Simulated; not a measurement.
In PBE (plane waves, PAW), SnS in the orthorhombic phase (Pnma; Sn on 4c, S on 4c) relaxes to a = 11.457 Å, b = 4.024 Å, c = 4.452 Å. Sn has 3 nearest neighbours from 2.66 Å (trigonal pyramidal); S has 3 nearest neighbours from 2.66 Å (trigonal pyramidal). Against the elements it lies at -0.46 eV/atom, with no fitted shifts.

It is gapped at this level: 0.93 eV (indirect).

Measured, for comparison: gap (eV) 1.08 [compiled measured gap; temperature not stated; as given in Manish Kothakonda, Aaron D. Kaplan, Eric B. Isaacs et al., ACS Materials Au (2022), arXiv:2208.02841] against 0.93 (no spin–orbit coupling). The calculation is for a static lattice.

The PBE relaxation kept the symmetry of its start. A crystal of weakly bound layers computed without a dispersion correction: the cell and the soft elastic constants depend strongly on that. The references are the lowest solids computed at this level, not always the standard phases. Scalar-relativistic: spin–orbit coupling is off unless named, which matters more the heavier the elements.

Potentials: the earlier of the program's two PAW sets.
